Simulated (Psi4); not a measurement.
**C2H3F (SMILES C=CF): HF/3-21G**

What is the vertical singlet–triplet gap of C2H3F at HF/3-21G? 

The results are computed with Psi4 1.11.

2 further runs of the same task are left out: 2 set aside as unsound or not needed.

**Experimental background.**

From NIST CCCBDB, for the gas: dipole moment 1.43 D.

The runs below are set against these values where they give the same quantity.

### 1 The molecule

C2H3F: 6 atoms, total charge 0, spin state singlet. As SMILES, `C=CF`. The shape is that of a PBE0-D4/def2-TZVP optimisation.

Bond lengths: C1–C2 1.316 Å, C2–F3 1.336 Å, C1–H4 1.082 Å, C1–H5 1.081 Å, C2–H6 1.084 Å. Angles: C1–C2–F3 122.3°, C1–C2–H6 125.7°, F3–C2–H6 112.0°, C2–C1–H4 121.6°, C2–C1–H5 119.2°, H4–C1–H5 119.2°.

### 2 Energy and gradient at HF/3-21G

job.py reads:

```python
import psi4

psi4.set_memory(1600000000)
psi4.set_num_threads(1)
psi4.set_output_file('psi4.out', False)

molecule = psi4.geometry("""
0 1
C     -1.01327115     0.14437508    -0.83677073
C      0.92596580    -0.03080254     0.71167086
F      1.82585338    -2.25330943     1.50327713
H     -1.97268510    -1.51801700    -1.54315035
H     -1.66333693     1.99196031    -1.41672768
H      1.97684250     1.54466213     1.49420645
units au
symmetry c1
""")

psi4.set_options({
    'basis': '3-21G',
    'puream': True,
    'e_convergence': 1e-09,
    'd_convergence': 1e-08,
    'scf_type': 'pk',
})

e = psi4.gradient("hf")
print('gradient / Eh bohr^-1')
print(e.np.round(6))
for k, v in sorted(psi4.core.scalar_variables().items()):
    print(f'{k:45s} {v:18.10f}')
```

Run with:

```console
$ python job.py
```

psi4.out:

```text
[...]
  Running in c1 symmetry.
[...]
  Nuclear repulsion =   67.793297876399720
[...]
  Multiplicity = 1
[...]
  Nalpha       = 12
  Nbeta        = 12
[...]
    Number of basis functions: 33
[...]
   @RHF iter   1:  -175.87663843768905   -6.61313e-01   8.43268e-03 ADIIS/DIIS
[...]
   @RHF iter  11:  -175.91927177651948   -2.38742e-12   3.74789e-09 DIIS
[...]
    Orbital Energies [Eh]
    ---------------------
    Doubly Occupied:
       1A    -26.166367     2A    -11.272809     3A    -11.177602
       4A     -1.609831     5A     -1.053656     6A     -0.821248
       7A     -0.725546     8A     -0.672786     9A     -0.668506
      10A     -0.577042    11A     -0.545987    12A     -0.382391
[...]
  @RHF Final Energy:  -175.91927177651948
   => Energetics <=
    Nuclear Repulsion Energy =             67.7932978763997198
    One-Electron Energy =                -376.0775978623323113
    Two-Electron Energy =                 132.3650282094131114
    Total Energy =                       -175.9192717765194800
[...]
 Multipole Moments:
 ------------------------------------------------------------------------------------
     Multipole            Electronic (a.u.)      Nuclear  (a.u.)        Total (a.u.)
 ------------------------------------------------------------------------------------
 L = 1.  Multiply by 2.5417464519 to convert [e a0] to [Debye]
 Dipole X            :          2.2160176           -2.4216048           -0.2055872
 Dipole Y            :         -2.3411601            2.9732680            0.6321079
 Dipole Z            :          1.8423185           -2.0273148           -0.1849964
 Magnitude           :                                                    0.6899639
[...]
  -Total Gradient:
     Atom            X                  Y                   Z
    ------   -----------------  -----------------  -----------------
       1       -0.006876551003    -0.004272674128    -0.005326308690
       2        0.013777470809    -0.026368471199     0.011832157358
       3       -0.009278687163     0.022673871982    -0.008148031870
       4       -0.004455698378    -0.007553564896    -0.003280133473
       5       -0.001456173800     0.008443771581    -0.001444587591
       6        0.008289639534     0.007077066660     0.006366904266
[...]
```

The script printed:

```text
gradient / Eh bohr^-1
[[-0.006877 -0.004273 -0.005326]
 [ 0.013777 -0.026368  0.011832]
 [-0.009279  0.022674 -0.008148]
 [-0.004456 -0.007554 -0.00328 ]
 [-0.001456  0.008444 -0.001445]
 [ 0.00829   0.007077  0.006367]]
CURRENT ENERGY                                   -175.9192717765
CURRENT REFERENCE ENERGY                         -175.9192717765
DD SOLVATION ENERGY                                 0.0000000000
HF KINETIC ENERGY                                 175.3573242423
HF POTENTIAL ENERGY                              -351.2765960188
HF TOTAL ENERGY                                  -175.9192717765
HF VIRIAL RATIO                                     2.0032045855
NUCLEAR REPULSION ENERGY                           67.7932978764
ONE-ELECTRON ENERGY                              -376.0775978623
PCM POLARIZATION ENERGY                             0.0000000000
PE ENERGY                                           0.0000000000
SCF ITERATION ENERGY                             -175.9192717765
SCF ITERATIONS                                     11.0000000000
SCF TOTAL ENERGY                                 -175.9192717765
TWO-ELECTRON ENERGY                               132.3650282094
```

Wall time 1.6 s (1 thread of Intel Xeon Platinum 8375C at 2.90GHz (Ice Lake), shared host); peak memory 0.18 GiB.

### 3 The triplet, same level

run.py reads:

```python
import psi4

psi4.set_memory('1600 MB')
psi4.set_num_threads(1)
psi4.set_output_file('c2h3f.out', False)

molecule = psi4.geometry("""
0 3
C     -0.536200     0.076400    -0.442800
C      0.490000    -0.016300     0.376600
F      0.966200    -1.192400     0.795500
H     -1.043900    -0.803300    -0.816600
H     -0.880200     1.054100    -0.749700
H      1.046100     0.817400     0.790700
units angstrom
symmetry c1
""")

psi4.set_options({
    'basis': '3-21G',
    'reference': 'uhf',
    'puream': True,
    'e_convergence': 1e-09,
    'd_convergence': 1e-08,
    'scf_type': 'pk',
    'maxiter': 100,
})

e_tot = psi4.gradient("scf", molecule=molecule)
print('gradient / Eh bohr^-1')
print(e_tot.np.round(6))
```

Run with:

```console
$ python run.py
```

c2h3f.out:

```text
[...]
  Running in c1 symmetry.
[...]
  Nuclear repulsion =   67.793297819280994
[...]
  Multiplicity = 3
[...]
  Nalpha       = 13
  Nbeta        = 11
[...]
    Number of basis functions: 33
[...]
   @UHF iter   1:  -175.74489898791464   -5.29574e-01   6.44116e-03 ADIIS/DIIS
[...]
   @UHF iter  14:  -175.78063251899067   -3.97904e-13   3.33830e-09 DIIS
[...]
   @S^2 Observed:                2.019837088E+00
[...]
    Orbital Energies [Eh]
    ---------------------
    Alpha Occupied:
       1A    -26.162390     2A    -11.238494     3A    -11.181499
       4A     -1.608759     5A     -1.105307     6A     -0.846532
       7A     -0.726635     8A     -0.707546     9A     -0.681586
      10A     -0.584516    11A     -0.544056    12A     -0.521487
      13A     -0.243874
    Alpha Virtual:
      14A      0.281828    15A      0.294199    16A      0.327907
      17A      0.458600    18A      0.544322    19A      0.882635
      20A      0.889570    21A      0.969597    22A      0.982813
      23A      1.068402    24A      1.092108    25A      1.303020
[...]
  @UHF Final Energy:  -175.78063251899067
   => Energetics <=
    Nuclear Repulsion Energy =             67.7932978192809941
    One-Electron Energy =                -376.0188566980017413
    Two-Electron Energy =                 132.4449263597300614
    Total Energy =                       -175.7806325189906715
  UHF NO Occupations:
  HONO-2 :   11  A 1.9953838
  HONO-1 :   12  A 1.0000000
[...]
 Multipole Moments:
 ------------------------------------------------------------------------------------
     Multipole            Electronic (a.u.)      Nuclear  (a.u.)        Total (a.u.)
 ------------------------------------------------------------------------------------
 L = 1.  Multiply by 2.5417464519 to convert [e a0] to [Debye]
 Dipole X            :          2.0949026           -2.4216048           -0.3267022
 Dipole Y            :         -2.3706034            2.9732680            0.6026646
 Dipole Z            :          1.7470149           -2.0273148           -0.2803000
 Magnitude           :                                                    0.7406126
[...]
  -Total Gradient:
     Atom            X                  Y                   Z
    ------   -----------------  -----------------  -----------------
       1        0.175919684262    -0.007670853194     0.140185116603
       2       -0.177450886775    -0.034299626434    -0.139961302284
       3       -0.003349107426     0.033840344927    -0.003821475066
       4       -0.002876062656    -0.008649298799    -0.001995331475
       5       -0.000096157553     0.009152767295    -0.000387828337
       6        0.007852530146     0.007626666206     0.005980820559
[...]
```

Standard output:

```text
gradient / Eh bohr^-1
[[ 1.75920e-01 -7.67100e-03  1.40185e-01]
 [-1.77451e-01 -3.43000e-02 -1.39961e-01]
 [-3.34900e-03  3.38400e-02 -3.82100e-03]
 [-2.87600e-03 -8.64900e-03 -1.99500e-03]
 [-9.60000e-05  9.15300e-03 -3.88000e-04]
 [ 7.85300e-03  7.62700e-03  5.98100e-03]]
```

It took 1.6 s on 1 thread of Intel Xeon Platinum 8375C at 2.90GHz (Ice Lake), shared host; peak memory 0.18 GiB.

### 4 Summary of results

Level: HF/3-21G.

| quantity | value |
| --- | --- |
| singlet: total energy | -175.91927 Eh |
| singlet: dipole moment | 1.75 D |
| singlet: HOMO energy | -10.41 eV |
| singlet: LUMO energy | 5.00 eV |
| singlet: HOMO–LUMO gap | 15.40 eV |
| singlet: largest force on an atom | 1.646 eV/Å |
| triplet: total energy | -175.78063 Eh |
| triplet: dipole moment | 1.88 D |
| triplet: HOMO energy (highest over α and β) | -6.64 eV |
| triplet: LUMO energy (lowest over α and β) | 1.34 eV |
| triplet: ⟨S²⟩ | 2.020 |
| triplet: largest force on an atom | 11.755 eV/Å |
| vertical energy of the triplet above the singlet | 3.773 eV |

At this shape the triplet lies 3.77 eV (364 kJ/mol) above the singlet. The largest force (singlet) is 1.65 eV/Å: the shape isn't a stationary point for this species at this level. At HF/3-21G: The measured dipole moment is 1.43 D (NIST CCCBDB); the computed value is 0.32 D (23 %) too high.
